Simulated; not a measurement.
In DFT-PBE with PAW potentials, InAs in the zinc blende structure (F-43m) relaxes to a = 6.186 Å. In has 4 nearest neighbours from 2.68 Å (tetrahedral); As has 4 nearest neighbours from 2.68 Å (tetrahedral). Its formation energy from the elements is -0.24 eV/atom, with no fitted shifts.

Electronic character: no gap, with almost no states at the Fermi level (zero-gap or semimetallic). Gap from PBE with spin–orbit coupling: none (metallic).

An equation-of-state fit gives a bulk modulus of 48.4 GPa.

Measured, for comparison: gap (eV) 0.44 [E0, Γ; static lattice; as given in arXiv:2302.06325] against 0.00 (0.00 with spin–orbit coupling); a (Å) 6.047 [static lattice; 0 K; as given in Daniel Mejia-Rodriguez, S. B. Trickey, Physical review. B. (2018), arXiv:1807.09216] against 6.186; B₀ (GPa) 58.6 [static lattice; 0 K; as given in Daniel Mejia-Rodriguez, S. B. Trickey, Physical review. B. (2018), arXiv:1807.09216] against 48.4. The calculation is for a static lattice.

The PBE relaxation kept the symmetry of its start. The references are the lowest solids computed at this level, not always the standard phases. Scalar-relativistic: spin–orbit coupling is off unless named, which matters more the heavier the elements.

Potentials: the earlier of the program's two PAW sets.
